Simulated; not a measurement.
With DFT-LDA with PAW potentials, Mg in the hcp (Mg type) structure (P6_3/mmc) relaxes to a = 3.147 Å, c = 5.038 Å. Mg has 12 nearest neighbours from 3.11 Å (anticuboctahedral).

Electronic character: metallic (no gap).

Measured, for comparison: V (Å³/atom) 22.65 [static lattice; 0 K; as given in K. Lejaeghere, V. Van Speybroeck, G. Van Oost et al., Critical reviews in solid state and materials sciences (2013), arXiv:1204.2733] against 21.60. The calculation is for a static lattice.

The cell was relaxed with LDA under the symmetry of its start. Axis ratios of metals converge slowly with the k-mesh, so a and c are less sure than the volume.

Potentials: the later of the program's two PAW sets.
